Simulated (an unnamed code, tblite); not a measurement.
How well does each level of theory give the band gap of 1T (CdI2-type) HfS₂?

Reference value: 1.8 eV (measured, temperature not stated, no zero-point or thermal correction, fundamental, indirect, our sources range from 1.80 to 1.96; as tabulated in Rybak et al. (2022), arXiv:2210.12074).

```tsv
level (code)	value (eV)	cell (Å³/atom)	difference (eV)
GFN1-xTB (tblite)	0.65	22.98	-1.15
GFN2-xTB (tblite)	1.04	25.66	-0.76
PBE+SOC (unnamed code)	1.18 (indirect)	26.22	-0.62
PBEsol+SOC (unnamed code)	0.92 (indirect)	22.26	-0.88
HSE06+SOC (unnamed code)	1.84 (indirect)	22.26	+0.04
```

Leaving aside GFN1-xTB (doubt noted below), GFN2-xTB (doubt noted below): Closest of the ranked levels: HSE06+SOC (+0.04 eV). Farthest off among them: PBEsol+SOC (-0.88 eV). Of the ranked levels only HSE06+SOC lands within 0.3 eV.

Density-functional gaps are differences of (generalised) Kohn–Sham levels of a static lattice; semilocal ones lie below quasiparticle gaps as a rule. Measured gaps hold zero-point and thermal shifts unless a correction is named. Spin–orbit coupling is included only where a level's name says +SOC; with heavier elements it mostly lowers gaps and can invert bands.  GFN1-xTB, GFN2-xTB: the cell has another shape than the first-principles one, perhaps another minimum in the same group. GFN1-xTB, GFN2-xTB: the gap is read on the k mesh or supercell of the run alone and can be too large. GFN1-xTB, GFN2-xTB: the method was fitted mainly to molecules. PBE+SOC: for a layered or molecular solid the relaxed cell lies over 5 % above the published volume, where the minimum can be shallow. PBE+SOC: the cell comes from a level without a dispersion term, which matters for the spacing of layers, chains or molecules. Values are at the level's own relaxed cell; PBEsol+SOC at the measured cell (atoms relaxed with PBEsol); HSE06+SOC at the measured cell (atoms relaxed with PBEsol). Cutoffs and k meshes differ between the levels. The unnamed code's density-functional and Hartree–Fock values are scalar-relativistic unless marked +SOC, with PAW data made under PBE.

Differences are worked out from the printed values.

The unnamed code is a program for electronic structure.
